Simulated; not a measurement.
Ir (fcc (Cu type), space group No. 225) is relaxed with PBEsol (plane waves, PAW). What lattice parameters of the conventional cell result?

a = 3.830 Å.

Measured, for comparison: a (Å) 3.831 [static lattice; 0 K; as given in Daniel Mejia-Rodriguez, S. B. Trickey, Physical review. B. (2018), arXiv:1807.09216] against 3.830. The calculation is for a static lattice.

Space group Fm-3m (fcc (Cu type)). The cell was relaxed with PBEsol under the symmetry of its start. No spin polarisation was allowed. Scalar-relativistic: spin–orbit coupling is off unless named, which matters more the heavier the elements.

Potentials: the earlier of the program's two PAW sets. The files were generated under PBE; for other functionals the program regenerates the frozen cores, and for LDA and PBEsol the local potential too.
